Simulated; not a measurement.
MgO (rock salt): values from a third-order Birch-Murnaghan fit to a volume scan beside measured ones. Computed values: PBE (plane waves to 420 eV, PAW, scalar-relativistic). MgO was relaxed with its symmetry unable to fall. The relaxation of MgO began in P3_121 and ended in this group.

| quantity | reference | kind |
|---|---|---|
| Lattice constant a (Å) | 4.189 | measured, corrected to the static lattice |
| Bulk modulus B₀ (GPa) | 169.8 | measured, corrected to the static lattice |

References as given in: Daniel Mejia-Rodriguez, S. B. Trickey, Physical Review B (2018), arXiv:1807.09216.

Question: What does PBE give, and how far is that from the reference?

Answer: 
```tsv
quantity	PBE	difference
Lattice constant a (Å)	4.254	+1.5 %
Bulk modulus B₀ (GPa)	149	-12.2 %
```

PBE overestimates the lattice constant a by 1.5 %. PBE underestimates the bulk modulus B₀ by 12.2 %.

(A scan under strain: stresses follow from slopes of the energy per volume, elastic moduli from its curvatures.)
